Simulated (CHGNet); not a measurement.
## Rock-salt MgSe

The numbers are results of the machine-learned potential CHGNet-r²SCAN (trained on r²SCAN data), not measurements.

Cell (relaxed at this level):

```cif
data_Mg4Se4
_chemical_formula_sum 'Mg4 Se4'
_space_group_name_H-M_alt 'Fm-3m'
_space_group_IT_number 225
_space_group_name_Hall '-F 4 2 3'
_cell_length_a 5.46318
_cell_length_b 5.46318
_cell_length_c 5.46318
_cell_angle_alpha 90.000
_cell_angle_beta 90.000
_cell_angle_gamma 90.000
loop_
_atom_site_label
_atom_site_type_symbol
_atom_site_symmetry_multiplicity
_atom_site_Wyckoff_symbol
_atom_site_fract_x
_atom_site_fract_y
_atom_site_fract_z
_atom_site_occupancy
Mg1 Mg 4 a 0.00000 0.00000 0.00000 1
Se1 Se 4 b 0.50000 0.50000 0.50000 1
```
(The calculation used a cell of 2 atoms; values per cell refer to that cell.)

| Property | Value |
|---|---|
| equilibrium lattice constant a | 5.463 Å |
| equilibrium volume per atom | 20.38 Å³/atom |

Measured, for comparison: lattice constant a 5.46 Å, equilibrium volume per atom 20.35 Å³/atom (room temperature, no zero-point or thermal correction; as tabulated in Lucero et al. (2012), arXiv:1111.4515). Computed (rounded) less measured: lattice constant a +0.1 %, equilibrium volume per atom +0.1 %.

A machine-learned potential is trained on density-functional data: it inherits that level's misses and adds fitting errors of its own.
